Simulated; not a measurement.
**SiH4 (singlet): inputs that go wrong at scale of all distances = 2.431**

3 inputs are run for SiH4 (singlet) as typed; the log has to tell whether the result can be used and what must change.

Method: the settings change from run to run; program: unnamed code, Gaussian basis.

13 further runs of the same task are left out: 2 for a known fault of the program, 8 that didn't finish, 3 set aside as unsound or not needed.

## 1. What is computed

The geometry derives from a PBE0/def2-TZVP stationary point (not a proven minimum). All distances are scaled together.

5 atoms, charge 0, spin multiplicity 1.

Atoms are counted from 1 here; the program's logs count them from 0.

No contacts short enough for the rule that draws bonds.

## 2. Input 1

in.yaml

```yaml
crystal:
  periodic: [false, false, false]
  atoms:
    - {symbol: Si, position_ang: [0.000000, 0.000000, 0.000000]}
    - {symbol: H, position_ang: [2.080571, 2.087609, 2.082955]}
    - {symbol: H, position_ang: [-2.089568, -2.077105, 2.084450]}
    - {symbol: H, position_ang: [-2.077849, 2.079805, -2.093454]}
    - {symbol: H, position_ang: [2.086846, -2.090309, -2.073952]}
basis:
  gaussian: {orbitals: 6-31G}
correlation: {method: sc_nevpt2, electrons: all, active_space: {window: {electrons: 2, orbitals: 2}, places: [1, 2]}}
```

Command:

```
dft run in.yaml --threads 1 --pin off --events-out ev --progress --plain --max-ram 2393MiB
```

Output:

```text
Error: invalid value for `correlation.active_space`: name one of window, places and ras
```

It took 0.03 s on 1 thread of Intel Xeon 6975P-C, shared host.

**Diagnosis.** The run was refused. The active space is defined twice. To mend it, keep one definition.

## 3. Input 2

in.yaml

```yaml
crystal:
  periodic: [false, false, false]
  atoms:
    - {symbol: Si, position_ang: [0.000000, 0.000000, 0.000000]}
    - {symbol: H, position_ang: [2.080571, 2.087609, 2.082955]}
    - {symbol: H, position_ang: [-2.089568, -2.077105, 2.084450]}
    - {symbol: H, position_ang: [-2.077849, 2.079805, -2.093454]}
    - {symbol: H, position_ang: [2.086846, -2.090309, -2.073952]}
basis:
  gaussian: {orbitals: def2-TZVP}
correlation: {active_space: {window: {electrons: 2, orbitals: 2}}}
accuracy: high
magnetization: {spin_polarized: true, initial_magnetization: 0}
```

Launched as before.

Output:

```text
Error: invalid value for `correlation.active_space`: it starts from restricted Hartree–Fock orbitals; set hamiltonian.xc: hf without magnetization.spin_polarized
```

It took 0.03 s on 1 thread of Intel Xeon 6975P-C, shared host.

What is wrong: The run was refused. An active space is asked on unrestricted orbitals. Fix: drop spin_polarized: true.

## 4. Input 3

in.yaml

```yaml
crystal:
  periodic: [false, false, false]
  atoms:
    - {symbol: Si, position_ang: [0.000000, 0.000000, 0.000000]}
    - {symbol: H, position_ang: [2.080571, 2.087609, 2.082955]}
    - {symbol: H, position_ang: [-2.089568, -2.077105, 2.084450]}
    - {symbol: H, position_ang: [-2.077849, 2.079805, -2.093454]}
    - {symbol: H, position_ang: [2.086846, -2.090309, -2.073952]}
basis:
  gaussian: {orbitals: "6-31++G**"}
correlation: {method: fic_mrcisd_q, electrons: valence, active_space: {window: {electrons: 2, orbitals: 2}, states: [{multiplicity: 1, irrep: E1u, weights: [1]}]}}
```

Launched as before.

Output:

```text
Functional definition: HF
  name "HF"
  cite "Fock, Z. Phys. 61, 126 (1930) doi:10.1007/BF01340294"
  parent pbe
  exchange = exact_x
  correlation = 0
the irreps are read with x along [0.707, -0.708, 0.003], y along [-0.708, -0.707, 0.000] and z along [0.002, -0.003, -1.000] of the geometry given
716 factors; integrals over basis functions are off by at most 2.1e-7 eV
mean field evaluation 1: about -7900.1582 eV, gradient 1.4e1 eV
mean field evaluation 2: about -7900.1602 eV, gradient 1.4e1 eV
mean field evaluation 4: about -7902.8866 eV, gradient 2.7e0 eV
mean field evaluation 8: about -7902.9353 eV, gradient 1.5e-4 eV
mean field evaluation 16: about -7898.9490 eV, gradient 2.0e-1 eV
mean field evaluation 32: about -7898.9519 eV, gradient 7.1e-7 eV
mean field evaluation 64: about -7902.4052 eV, gradient 1.2e0 eV
mean field evaluation 96: about -7898.6372 eV, gradient 3.2e0 eV
mean field evaluation 128: about -7898.9384 eV, gradient 4.3e-1 eV
mean field -7902.93532672 eV, -290.4275164550 hartree, gradient 4.1e-6 eV, S^2 0.000000; 11 other end points of the search recorded, 0 dependent functions left out; unrestricted orbitals would lower it
reference -7902.93532672 eV, -290.4275164550 hartree; 9, 9 occupied and 38, 38 virtual orbitals, 716 factors
Error: the irrep E1u is not accepted for these orbitals, which take A1, B1, B2, A2, or 1 to 4
```

Run time: 0.67 s. Hardware: 1 thread of Intel Xeon 6975P-C, shared host.

Diagnosis: The run stopped with an error. The symmetry label isn't in the molecule's group. Fix: name an irrep that the log lists.

## 5. How the runs ended

```csv
input,level,ended,cause,time
1,"NEVPT2(2,2)/6-31G",refused,the active space is defined twice,0.03 s
2,"CASSCF(2,2)/def2-TZVP",refused,an active space is asked on unrestricted orbitals,0.03 s
3,"MRCISD+Q(2,2)/6-31++G**",stopped by an error,the symmetry label isn't in the molecule's group,0.67 s
```

2 refused, 1 stopped by an error.
